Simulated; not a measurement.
**H2O+ (doublet): one geometry, many settings at distance O1–H2 = 1.402 Å**

What do other methods and options give for H2O+ (doublet) at this geometry, and how long do they take?

Method: the settings change from run to run; program: unnamed code, Gaussian basis.

20 further runs of the same task are left out: 16 that didn't finish, 4 set aside as unsound or not needed.

## (1) The geometry

The geometry derives from a PBE0/def2-TZVP stationary point (not a proven minimum). One bond is set to the value named and the two fragments are kept rigid.

3 atoms, charge 1, spin multiplicity 2.

Atoms are counted from 1 here; the program's logs count them from 0.

Bond lengths: O1–H3 1.004 Å.

## (2) CASCI(1,2)/cc-pVDZ

Input file in.yaml:

```yaml
crystal:
  periodic: [false, false, false]
  atoms:
    - {symbol: O, position_ang: [0.000000, -0.077421, 0.018224]}
    - {symbol: H, position_ang: [0.000000, 0.728983, -1.128648]}
    - {symbol: H, position_ang: [0.000000, 0.499950, 0.839364]}
basis:
  gaussian: {orbitals: cc-pVDZ}
total_charge: 1
magnetization: {spin_polarized: false, initial_magnetization: 1}
correlation: {active_space: {window: {electrons: 1, orbitals: 2}, fixed_orbitals: true}}
output: {forces: true}
```

The run is started by

```console
dft run in.yaml --threads 1 --pin off --events-out ev --progress --plain --max-ram 2393MiB
```

Log:

```text
Functional definition: HF
  name "HF"
  cite "Fock, Z. Phys. 61, 126 (1930) doi:10.1007/BF01340294"
  parent pbe
  exchange = exact_x
  correlation = 0
219 factors; integrals over basis functions are off by at most 1.6e-3 eV
mean field evaluation 1: about -2053.2000 eV, gradient 3.7e1 eV
mean field evaluation 2: about -2053.1996 eV, gradient 3.7e1 eV
mean field evaluation 4: about -2056.1710 eV, gradient 1.7e0 eV
mean field evaluation 8: about -2056.1863 eV, gradient 7.6e-2 eV
mean field -2056.18632918 eV, -75.5634538643 hartree, gradient 2.4e-6 eV, S^2 0.750000; 0 other end points of the search recorded, 0 dependent functions left out
reference -2056.18632918 eV, -75.5634538643 hartree; 5, 4 occupied and 19, 20 virtual orbitals, 219 factors
state -2056.18632918 eV, -75.5634538643 hartree
the calculation of the forces begins
Total energy: -2056.18632918 eV, -75.5634538643 hartree
Atom 0 at     0.000000    -0.077421     0.018224 Å, force    -0.000000     3.650186    -3.699009 eV/Å
Atom 1 at     0.000000     0.728983    -1.128648 Å, force     0.000000    -3.134596     4.522967 eV/Å
Atom 2 at     0.000000     0.499950     0.839364 Å, force     0.000000    -0.515589    -0.823957 eV/Å
Dipole moment:    -0.000000     0.626458    -0.240135 e Å
```

Run time: 0.06 s. Hardware: 1 thread of AMD EPYC 9B45, shared host.

From the report: 1 determinant; active occupations 1.00, 0.00. With so small a space the active step adds no correlation: the energy is the mean field's.

## (3) CISD/cc-pVDZ

in.yaml: that of step 2 with these lines changed.

```diff
@@ -10,3 +10,3 @@
 magnetization: {spin_polarized: false, initial_magnetization: 1}
-correlation: {active_space: {window: {electrons: 1, orbitals: 2}, fixed_orbitals: true}}
-output: {forces: true}
+correlation: {active_space: {ras: {orbitals: [3, 1, 19], electrons: 7, max_holes: 2, max_particles: 2}, fixed_orbitals: true}}
+accuracy: high
```

The command is unchanged.

Log:

```text
Functional definition: HF
  name "HF"
  cite "Fock, Z. Phys. 61, 126 (1930) doi:10.1007/BF01340294"
  parent pbe
  exchange = exact_x
  correlation = 0
432 factors; integrals over basis functions are off by at most 2.8e-9 eV
mean field evaluation 1: about -2053.2000 eV, gradient 3.7e1 eV
mean field evaluation 2: about -2053.1996 eV, gradient 3.7e1 eV
mean field evaluation 4: about -2056.1710 eV, gradient 1.7e0 eV
mean field evaluation 8: about -2056.1863 eV, gradient 7.6e-2 eV
mean field -2056.18633147 eV, -75.5634539484 hartree, gradient 2.5e-8 eV, S^2 0.750000; 0 other end points of the search recorded, 0 dependent functions left out
reference -2056.18633147 eV, -75.5634539484 hartree; 5, 4 occupied and 19, 20 virtual orbitals, 432 factors
state -2061.07344915 eV, -75.7430522105 hartree
Total energy: -2061.07344915 eV, -75.7430522105 hartree
```

Run time: 0.24 s. Hardware: 1 thread of AMD EPYC 9B45, shared host.

From the report: 4,989 determinants.

## (4) MRCISD+Q(1,4)/cc-pVDZ

in.yaml: that of step 3 with these lines changed.

```diff
@@ -10,3 +10,4 @@
 magnetization: {spin_polarized: false, initial_magnetization: 1}
-correlation: {active_space: {ras: {orbitals: [3, 1, 19], electrons: 7, max_holes: 2, max_particles: 2}, fixed_orbitals: true}}
+correlation: {method: fic_mrcisd_q, electrons: all, active_space: {window: {electrons: 1, orbitals: 4}}}
 accuracy: high
+scf: {lower_state_search: off}
```

The command is unchanged.

Log:

```text
Functional definition: HF
  name "HF"
  cite "Fock, Z. Phys. 61, 126 (1930) doi:10.1007/BF01340294"
  parent pbe
  exchange = exact_x
  correlation = 0
these checks for a lower state are left out or cut short: stability, starts, cluster_reference, orbital_swaps, neighbouring_geometries, increment
432 factors; integrals over basis functions are off by at most 2.8e-9 eV
mean field evaluation 1: about -2053.2000 eV, gradient 3.7e1 eV
mean field evaluation 2: about -2053.1996 eV, gradient 3.7e1 eV
mean field evaluation 4: about -2056.1710 eV, gradient 1.7e0 eV
mean field evaluation 8: about -2056.1863 eV, gradient 7.6e-2 eV
mean field -2056.18633147 eV, -75.5634539484 hartree, gradient 2.5e-8 eV, S^2 0.750000; 0 other end points of the search recorded, 0 dependent functions left out
reference -2056.18633147 eV, -75.5634539484 hartree; 5, 4 occupied and 19, 20 virtual orbitals, 432 factors
state -2056.18633147 eV, -75.5634539484 hartree
contracted CI cycle   1: correlation 0.00000000 eV, 0.0000000000 hartree, residual 2.42e1 eV
contracted CI cycle   2: correlation -4.73071250 eV, -0.1738504778 hartree, residual 3.24e0 eV
contracted CI cycle   3: correlation -4.89971105 eV, -0.1800610598 hartree, residual 1.28e0 eV
contracted CI cycle   4: correlation -4.92357425 eV, -0.1809380164 hartree, residual 4.14e-1 eV
contracted CI cycle   5: correlation -4.92617442 eV, -0.1810335708 hartree, residual 1.33e-1 eV
contracted CI cycle   6: correlation -4.92642113 eV, -0.1810426371 hartree, residual 3.86e-2 eV
contracted CI cycle   7: correlation -4.92644337 eV, -0.1810434545 hartree, residual 1.26e-2 eV
contracted CI cycle   8: correlation -4.92644560 eV, -0.1810435366 hartree, residual 4.39e-3 eV
contracted CI cycle   9: correlation -4.92644590 eV, -0.1810435476 hartree, residual 1.37e-3 eV
contracted CI cycle  10: correlation -4.92644592 eV, -0.1810435484 hartree, residual 3.41e-4 eV
contracted CI cycle  11: correlation -4.92644592 eV, -0.1810435485 hartree, residual 8.46e-5 eV
contracted CI cycle  12: correlation -4.92644592 eV, -0.1810435485 hartree, residual 2.30e-5 eV
contracted CI cycle  13: correlation -4.92644592 eV, -0.1810435485 hartree, residual 6.11e-6 eV
contracted CI cycle  14: correlation -4.92644592 eV, -0.1810435485 hartree, residual 1.48e-6 eV
state -2056.18633147 eV, -75.5634539484 hartree; corrected -2061.41396248 eV, -75.7555658445 hartree
WARN: 3 active orbitals are nearly empty or full. The corrections depend on them more than the energy does, and are more stable in an active space without them
Total energy: -2061.41396248 eV, -75.7555658445 hartree
Checks for a lower state left out: stability, starts, cluster_reference, orbital_swaps, neighbouring_geometries, increment
```

Wall time 0.3 s (1 thread of AMD EPYC 9B45, shared host).

From the report: 1 determinant; active occupations 1.00, 0.00, 0.00, 0.00. The report marks this result as in doubt.

## (5) CASCI(1,4)/def2-mTZVP

Input file in.yaml:

```yaml
crystal:
  periodic: [false, false, false]
  atoms:
    - {symbol: O, position_ang: [0.000000, -0.077421, 0.018224]}
    - {symbol: H, position_ang: [0.000000, 0.728983, -1.128648]}
    - {symbol: H, position_ang: [0.000000, 0.499950, 0.839364]}
basis:
  gaussian: {orbitals: def2-mTZVP}
total_charge: 1
magnetization: {spin_polarized: false, initial_magnetization: 1}
correlation: {active_space: {window: {electrons: 1, orbitals: 4}, fixed_orbitals: true}}
```

Same command.

Log:

```text
Functional definition: HF
  name "HF"
  cite "Fock, Z. Phys. 61, 126 (1930) doi:10.1007/BF01340294"
  parent pbe
  exchange = exact_x
  correlation = 0
284 factors; integrals over basis functions are off by at most 1.2e-3 eV
mean field evaluation 1: about -2053.3636 eV, gradient 4.2e1 eV
mean field evaluation 2: about -2053.3645 eV, gradient 4.2e1 eV
mean field evaluation 4: about -2056.6388 eV, gradient 2.0e0 eV
mean field evaluation 8: about -2056.6587 eV, gradient 8.2e-2 eV
mean field -2056.65876767 eV, -75.5808156586 hartree, gradient 3.0e-6 eV, S^2 0.750000; 0 other end points of the search recorded, 0 dependent functions left out
reference -2056.65876767 eV, -75.5808156586 hartree; 5, 4 occupied and 25, 26 virtual orbitals, 284 factors
state -2056.65876767 eV, -75.5808156586 hartree
Total energy: -2056.65876767 eV, -75.5808156586 hartree
```

Run time: 0.06 s. Hardware: 1 thread of AMD EPYC 9B45, shared host.

From the report: 1 determinant; active occupations 1.00, 0.00, 0.00, 0.00. With so small a space the active step adds no correlation: the energy is the mean field's.

## (6) MRCISD+Q(relaxed)(3,4)/6-31G*

in.yaml: that of step 5 with these lines changed.

```diff
@@ -7,5 +7,5 @@
 basis:
-  gaussian: {orbitals: def2-mTZVP}
+  gaussian: {orbitals: "6-31G*"}
 total_charge: 1
 magnetization: {spin_polarized: false, initial_magnetization: 1}
-correlation: {active_space: {window: {electrons: 1, orbitals: 4}, fixed_orbitals: true}}
+correlation: {method: fic_mrcisd_q_relaxed, electrons: outside_noble_gas, active_space: {window: {electrons: 3, orbitals: 4}}}
```

The command is unchanged.

Log:

```text
Functional definition: HF
  name "HF"
  cite "Fock, Z. Phys. 61, 126 (1930) doi:10.1007/BF01340294"
  parent pbe
  exchange = exact_x
  correlation = 0
189 factors; integrals over basis functions are off by at most 8.9e-4 eV
mean field evaluation 1: about -2052.8123 eV, gradient 3.7e1 eV
mean field evaluation 2: about -2052.8119 eV, gradient 3.8e1 eV
mean field evaluation 4: about -2055.7237 eV, gradient 1.6e0 eV
mean field evaluation 8: about -2055.7376 eV, gradient 7.6e-2 eV
mean field -2055.73760751 eV, -75.5469636471 hartree, gradient 3.6e-6 eV, S^2 0.750000; 0 other end points of the search recorded, 0 dependent functions left out
reference -2055.73760751 eV, -75.5469636471 hartree; 5, 4 occupied and 14, 15 virtual orbitals, 189 factors
state -2056.86639737 eV, -75.5884459093 hartree
contracted CI cycle   1: correlation 0.00000000 eV, 0.0000000000 hartree, residual 1.94e1 eV
contracted CI cycle   2: correlation -3.46522618 eV, -0.1273447135 hartree, residual 3.05e0 eV
contracted CI cycle   3: correlation -3.56817188 eV, -0.1311278979 hartree, residual 1.08e0 eV
contracted CI cycle   4: correlation -3.58257112 eV, -0.1316570603 hartree, residual 3.18e-1 eV
contracted CI cycle   5: correlation -3.58387754 eV, -0.1317050704 hartree, residual 8.26e-2 eV
contracted CI cycle   6: correlation -3.58397535 eV, -0.1317086648 hartree, residual 3.43e-2 eV
contracted CI cycle   7: correlation -3.58399337 eV, -0.1317093270 hartree, residual 1.49e-2 eV
contracted CI cycle   8: correlation -3.58399768 eV, -0.1317094856 hartree, residual 6.81e-3 eV
contracted CI cycle   9: correlation -3.58399856 eV, -0.1317095179 hartree, residual 3.01e-3 eV
contracted CI cycle  10: correlation -3.58399872 eV, -0.1317095235 hartree, residual 1.19e-3 eV
state -2056.86639737 eV, -75.5884459093 hartree; corrected -2060.59323751 eV, -75.7254047582 hartree
Total energy: -2060.59323751 eV, -75.7254047582 hartree
```

Run time: 0.33 s. Hardware: 1 thread of AMD EPYC 9B45, shared host.

From the report: 12 determinants; active occupations 1.94, 1.00, 0.06, 0.00.

(Continued in part 2 of 2.)
